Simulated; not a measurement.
# C2H3Cl3: a spread of methods and bases, part 2 of 2

Gaussian basis; the settings change from run to run. The steps go on from the part before.

## (7) r2SCAN50/aug-pcseg-2

Options: D3(BJ) with three-body dispersion.

in.yaml reads:

```yaml
crystal:
  periodic: [false, false, false]
  atoms:
    - {symbol: C, position_ang: [-0.192030, -0.412592, 0.707900]}
    - {symbol: C, position_ang: [0.170359, 0.309331, -0.564933]}
    - {symbol: Cl, position_ang: [-0.221254, 2.034576, -0.419470]}
    - {symbol: Cl, position_ang: [-0.735983, -0.371785, -1.930824]}
    - {symbol: Cl, position_ang: [1.907705, 0.140361, -0.887623]}
    - {symbol: H, position_ang: [-1.260093, -0.301564, 0.894802]}
    - {symbol: H, position_ang: [0.052989, -1.469760, 0.606038]}
    - {symbol: H, position_ang: [0.370408, 0.014335, 1.538210]}
basis:
  gaussian: {orbitals: aug-pcseg-2}
hamiltonian: {xc: {name: r2SCAN50}, dispersion: d3bjatm}
output: {forces: true}
```

Started as:

```sh
> dft run in.yaml --threads 4 --pin off --events-out ev --progress --plain --max-ram 10444MiB
```

Log, cut to the lines that bear on the results:

```text
Functional definition: r2SCAN50
  name "r2SCAN50"
  cite "Bursch, Neugebauer, Ehlert & Grimme, J. Chem. Phys. 156, 134105 (2022) doi:10.1063/5.0086040"
  cite "Furness, Kaplan, Ning, Perdew & Sun, J. Phys. Chem. Lett. 11, 8208 (2020) doi:10.1021/acs.jpclett.0c02405"
  cite "Furness, Kaplan, Ning, Perdew & Sun, J. Phys. Chem. Lett. 11, 9248 (2020) doi:10.1021/acs.jpclett.0c03077"
  parent r2scan
[...]
1797 factors; their error is unknown
[...]
mean field -39688.53792760 eV, -1458.5268669821 hartree, gradient 2.8e-5 eV, S^2 0.000000; 0 other end points of the search recorded, 0 dependent functions left out
[...]
reference -39688.53794376 eV, -1458.5268675759 hartree; 33, 33 occupied and 278, 278 virtual orbitals, 1797 factors
Total energy: -39688.62701104 eV, -1458.5301407380 hartree
Atom 0 at    -0.192030    -0.412592     0.707900 Å, force    -0.018417    -0.036903     0.064494 eV/Å
Atom 1 at     0.170359     0.309331    -0.564933 Å, force     0.005014     0.010322    -0.017263 eV/Å
Atom 2 at    -0.221254     2.034576    -0.419470 Å, force     0.088897    -0.377865    -0.039885 eV/Å
Atom 3 at    -0.735983    -0.371785    -1.930824 Å, force     0.203005     0.155100     0.294935 eV/Å
Atom 4 at     1.907705     0.140361    -0.887623 Å, force    -0.382678     0.041648     0.063755 eV/Å
Atom 5 at    -1.260093    -0.301564     0.894802 Å, force     0.349144    -0.021804    -0.084100 eV/Å
Atom 6 at     0.052989    -1.469760     0.606038 Å, force    -0.071638     0.352489     0.008404 eV/Å
Atom 7 at     0.370408     0.014335     1.538210 Å, force    -0.173327    -0.122986    -0.290340 eV/Å
Dipole moment:    -0.093386    -0.185977     0.327952 e Å
```

It took 11 s on 4 threads of Intel Xeon Platinum 8375C at 2.90GHz, shared host; peak memory 1.4 GiB.

Largest force 0.390 eV/Å, dipole 1.87 D.

## (8) PBE0-DH/def2-mTZVP

Set apart from the defaults: coordinates scaled by 1.12.

in.yaml reads:

```yaml
crystal:
  periodic: [false, false, false]
  atoms:
    - {symbol: C, position_ang: [-0.215073, -0.462103, 0.792848]}
    - {symbol: C, position_ang: [0.190803, 0.346450, -0.632724]}
    - {symbol: Cl, position_ang: [-0.247805, 2.278725, -0.469806]}
    - {symbol: Cl, position_ang: [-0.824301, -0.416399, -2.162523]}
    - {symbol: Cl, position_ang: [2.136629, 0.157204, -0.994138]}
    - {symbol: H, position_ang: [-1.411304, -0.337752, 1.002179]}
    - {symbol: H, position_ang: [0.059348, -1.646131, 0.678762]}
    - {symbol: H, position_ang: [0.414857, 0.016055, 1.722796]}
basis:
  gaussian: {orbitals: def2-mTZVP}
hamiltonian: {xc: {name: PBE0-DH}}
```

The command is unchanged.

Log, cut to the lines that bear on the results:

```text
Functional definition: PBE0-DH
  name "PBE0-DH"
  cite "Brémond & Adamo, J. Chem. Phys. 135, 024106 (2011) doi:10.1063/1.3604569"
  cite "Perdew, Burke & Ernzerhof, Phys. Rev. Lett. 77, 3865 (1996) doi:10.1103/PhysRevLett.77.3865"
[...]
1014 factors; integrals over basis functions are off by at most 1.1e-3 eV
[...]
mean field -39669.54625061 eV, -1457.8289357257 hartree, gradient 3.9e-6 eV, S^2 0.000000; 0 other end points of the search recorded, 0 dependent functions left out
17 core orbitals not correlated: weight in the atoms' cores, before any rotation towards them, 1.000 or more for the frozen orbitals, at most 0.000 for the correlated occupied ones
reference -39669.54627010 eV, -1457.8289364419 hartree; 16, 16 occupied and 80, 80 virtual orbitals, 1014 factors
second order -24.72849620 eV of doubles, -0.00000000 eV of singles
Total energy: -39672.63733212 eV, -1457.9425308762 hartree
```

Wall time 1.9 s (4 threads of Intel Xeon Platinum 8375C at 2.90GHz, shared host).

## (9) B3LYP/ANO-RCC-VTZP

Set apart from the defaults: charge +1, multiplicity 2, restricted open-shell orbitals, coordinates scaled by 1.12.

in.yaml: that of step 8 with these lines changed.

```diff
@@ -12,3 +12,6 @@
 basis:
-  gaussian: {orbitals: def2-mTZVP}
-hamiltonian: {xc: {name: PBE0-DH}}
+  gaussian: {orbitals: ANO-RCC-VTZP}
+total_charge: 1
+magnetization: {spin_polarized: false, initial_magnetization: 1}
+hamiltonian: {xc: {name: B3LYP}}
+output: {forces: true}
```

Launched as before.

Log, cut to the lines that bear on the results:

```text
Functional definition: B3LYP
  name "B3LYP"
  cite "Stephens, Devlin, Chabalowski & Frisch, J. Phys. Chem. 98, 11623 (1994) doi:10.1021/j100096a001"
  cite "Becke, Phys. Rev. A 38, 3098 (1988) doi:10.1103/PhysRevA.38.3098"
  cite "Lee, Yang & Parr, Phys. Rev. B 37, 785 (1988) doi:10.1103/PhysRevB.37.785"
  cite "Vosko, Wilk & Nusair, Can. J. Phys. 58, 1200 (1980) doi:10.1139/p80-159"
[...]
1618 factors; their error is unknown
[...]
mean field -39798.61871139 eV, -1462.5722611708 hartree, gradient 1.2e-5 eV, S^2 0.750000; 11 other end points of the search recorded, 0 dependent functions left out
[...]
reference -39798.61900891 eV, -1462.5722721047 hartree; 33, 32 occupied and 171, 172 virtual orbitals, 1618 factors
Total energy: -39798.61900891 eV, -1462.5722721047 hartree
Relativity: scalar
Atom 0 at    -0.215073    -0.462103     0.792848 Å, force    -0.078346    -0.156135     0.274990 eV/Å
Atom 1 at     0.190803     0.346450    -0.632724 Å, force    -0.371893    -0.741026     1.306402 eV/Å
Atom 2 at    -0.247805     2.278725    -0.469806 Å, force     0.787024    -2.799936    -0.619909 eV/Å
Atom 3 at    -0.824301    -0.416399    -2.162523 Å, force     1.684367     1.395159     2.014913 eV/Å
Atom 4 at     2.136629     0.157204    -0.994138 Å, force    -2.924409     0.502336     0.196211 eV/Å
Atom 5 at    -1.411304    -0.337752     1.002179 Å, force     3.089157    -0.207419    -0.721599 eV/Å
Atom 6 at     0.059348    -1.646131     0.678762 Å, force    -0.641982     3.112035     0.098872 eV/Å
Atom 7 at     0.414857     0.016055     1.722796 Å, force    -1.543919    -1.105014    -2.549882 eV/Å
Dipole moment:    -0.100754    -0.200735     0.353903 e Å
```

It took 37 s on 4 threads of Intel Xeon Platinum 8375C at 2.90GHz, shared host; peak memory 1.2 GiB.

Largest force 3.179 eV/Å.

## (10) SVWN5/pcseg-2

This run has unrestricted orbitals, finite nuclei.

in.yaml reads:

```yaml
crystal:
  periodic: [false, false, false]
  atoms:
    - {symbol: C, position_ang: [-0.192030, -0.412592, 0.707900]}
    - {symbol: C, position_ang: [0.170359, 0.309331, -0.564933]}
    - {symbol: Cl, position_ang: [-0.221254, 2.034576, -0.419470]}
    - {symbol: Cl, position_ang: [-0.735983, -0.371785, -1.930824]}
    - {symbol: Cl, position_ang: [1.907705, 0.140361, -0.887623]}
    - {symbol: H, position_ang: [-1.260093, -0.301564, 0.894802]}
    - {symbol: H, position_ang: [0.052989, -1.469760, 0.606038]}
    - {symbol: H, position_ang: [0.370408, 0.014335, 1.538210]}
basis:
  gaussian: {orbitals: pcseg-2, nuclear_model: gaussian}
magnetization: {spin_polarized: true, initial_magnetization: 0}
hamiltonian: {xc: {name: SVWN5}}
output: {forces: true}
```

Same command.

Log, cut to the lines that bear on the results:

```text
Functional definition: SVWN5
  name "SVWN5"
  cite "Dirac, Proc. Camb. Phil. Soc. 26, 376 (1930) doi:10.1017/S0305004100016108"
  cite "Slater, Phys. Rev. 81, 385 (1951) doi:10.1103/PhysRev.81.385"
  cite "Vosko, Wilk & Nusair, Can. J. Phys. 58, 1200 (1980) doi:10.1139/p80-159"
[...]
1286 factors; their error is unknown
[...]
mean field -39553.39624224 eV, -1453.5605016475 hartree, gradient 8.0e-6 eV, S^2 0.000000; 0 other end points of the search recorded, 0 dependent functions left out
[...]
reference -39553.39627802 eV, -1453.5605029622 hartree; 33, 33 occupied and 171, 171 virtual orbitals, 1286 factors
Total energy: -39553.39627802 eV, -1453.5605029622 hartree
Atom 0 at    -0.192030    -0.412592     0.707900 Å, force     0.162344     0.323650    -0.570583 eV/Å
Atom 1 at     0.170359     0.309331    -0.564933 Å, force    -0.064422    -0.128729     0.226894 eV/Å
Atom 2 at    -0.221254     2.034576    -0.419470 Å, force     0.008900    -0.062549     0.008057 eV/Å
Atom 3 at    -0.735983    -0.371785    -1.930824 Å, force     0.025421     0.014619     0.056650 eV/Å
Atom 4 at     1.907705     0.140361    -0.887623 Å, force    -0.059390    -0.001806     0.023118 eV/Å
Atom 5 at    -1.260093    -0.301564     0.894802 Å, force    -0.308582     0.033879     0.051078 eV/Å
Atom 6 at     0.052989    -1.469760     0.606038 Å, force     0.071863    -0.304513    -0.032662 eV/Å
Atom 7 at     0.370408     0.014335     1.538210 Å, force     0.163866     0.125450     0.237448 eV/Å
Dipole moment:    -0.092972    -0.185173     0.326506 e Å
```

Run time: 1.8 s. Hardware: 4 threads of Intel Xeon Platinum 8375C at 2.90GHz, shared host.

Largest force 0.676 eV/Å, dipole 1.86 D, ⟨S²⟩ 0.000.

## (11) All runs side by side

```csv
level,charge,multiplicity,geometry,functions,energy (eV),time
r2SCANh/def2-TZVP,0,1,shaken,191,-39679.905,3.6 s
wB97M-V/6-31++G**,0,3,shaken,125,-39674.326,99 s
r2SCANh/def2-SVP,0,1,relaxed,97,-39673.617,3.9 s
wPBEh/aug-cc-pVDZ,0,3,relaxed,154,-39672.515,30 s
PBEsol/STO-3G,0,1,shaken,40,-39170.140,1.1 s
r2SCAN50/aug-pcseg-2,0,1,relaxed,311,-39688.627,11 s
PBE0-DH/def2-mTZVP,0,1,scaled,113,-39672.637,1.9 s
B3LYP/ANO-RCC-VTZP,1,2,scaled,204,-39798.619,37 s
SVWN5/pcseg-2,0,1,relaxed,204,-39553.396,1.8 s
```

## (12) What came out

This closing draws on all 2 parts.

| quantity | value |
| --- | --- |
| runs | 9 |
| quickest | PBEsol/STO-3G, 1.1 s |
| slowest | wB97M-V/6-31++G**, 99 s |
| spread of total energies, same state and geometry | 135.2 eV |
| dipole, same state and geometry | 1.84 to 1.87 D |

Run time spans a factor of 86, from PBEsol/STO-3G to wB97M-V/6-31++G**. The jobs differ in tasks and options as well as level. At the PBE0-D4/def2-TZVP geometry and in the same state, runs without warnings or point charges leave forces up to 0.68 eV/Å (SVWN5/pcseg-2). At that geometry and state the dipole changes by 2 % between the lowest and highest value.
